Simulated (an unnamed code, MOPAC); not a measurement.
## 2H-SiC, band gap

Reference value: 3.33 eV (measured, temperature not stated, not corrected to a static lattice; as tabulated in Deguchi et al. (2016), arXiv:1512.06930).

```
level (code)                                                  value (eV)  cell (Å³/atom)  difference (eV)
-----------------------------------------------  -----------------------  --------------  ---------------
PM7 semi-empirical Hartree-Fock (MOPAC) (MOPAC)                     7.63           11.27            +4.30
LDA (unnamed code)                                             2.14 (indirect)           10.34            -1.19
PBE (unnamed code)                                             2.25 (indirect)           10.34            -1.08
PBEsol (unnamed code)                                          2.10 (indirect)           10.34            -1.23
rVV10 (unnamed code)                                                      2.49           10.61            -0.84
r²SCAN (unnamed code)                                          2.62 (indirect)           10.34            -0.71
CAM-B3LYP (unnamed code)                                       6.26 (indirect)           10.34            +2.93
HSE06 (unnamed code)                                           3.13 (indirect)           10.34            -0.20
PBE0 (unnamed code)                                            3.85 (indirect)           10.34            +0.52
Hartree–Fock (unnamed code)                                    9.58 (indirect)           10.34            +6.25
G0W0@HSE06+SOC (unnamed code)                                     3.69 ± 0.001           10.34            +0.36
G0W0@PBE (unnamed code)                                3.30 ± 0.002 (indirect)           10.34            -0.03
```

Leaving aside PM7 semi-empirical Hartree-Fock (MOPAC), which can be fitted to such values or carry a doubt: Nearest, and too close to rank with a margin of 0.23 eV (twice that across the reference) picked here for doubts on the reference and the settings, and for temperature and zero-point motion: G0W0@PBE (-0.03 eV), HSE06 (-0.20 eV), G0W0@HSE06+SOC (+0.36 eV). Hartree–Fock (+6.25 eV) misses by most. Within 0.5 eV: HSE06, G0W0@HSE06+SOC, G0W0@PBE. The lowest first-principles rung that does so: hybrids or Hartree–Fock (HSE06).

Density-functional values are differences of (generalised) Kohn–Sham levels of a static lattice; semilocal ones lie below quasiparticle gaps as a rule. Measured values hold zero-point and thermal shifts unless a correction is named.  A ± on a computed value is a rough bar: the spread of its extrapolation, a floor set from checks against published values, or a statistical error. PM7 semi-empirical Hartree-Fock (MOPAC), rVV10, CAM-B3LYP, HSE06, PBE0, Hartree–Fock: the gap is read on the k mesh or supercell of the run alone and can be too large. PM7 semi-empirical Hartree-Fock (MOPAC): the method was fitted mainly to molecules. PM7 semi-empirical Hartree-Fock (MOPAC): gaps of these semi-empirical methods are Hartree–Fock-like level differences, and their formation enthalpies are fitted 298 K values. G0W0@HSE06+SOC: GW on a hybrid start was not checked against another program. Values are at the measured cell; PM7 semi-empirical Hartree-Fock (MOPAC) at the level's own equilibrium cell; rVV10 at the level's own relaxed cell. Cutoffs and k meshes differ between the levels. The unnamed code's density-functional and Hartree–Fock values are scalar-relativistic unless marked +SOC, with PAW data made under PBE.

Differences are worked out from the printed values.

The unnamed code is an electronic-structure program.
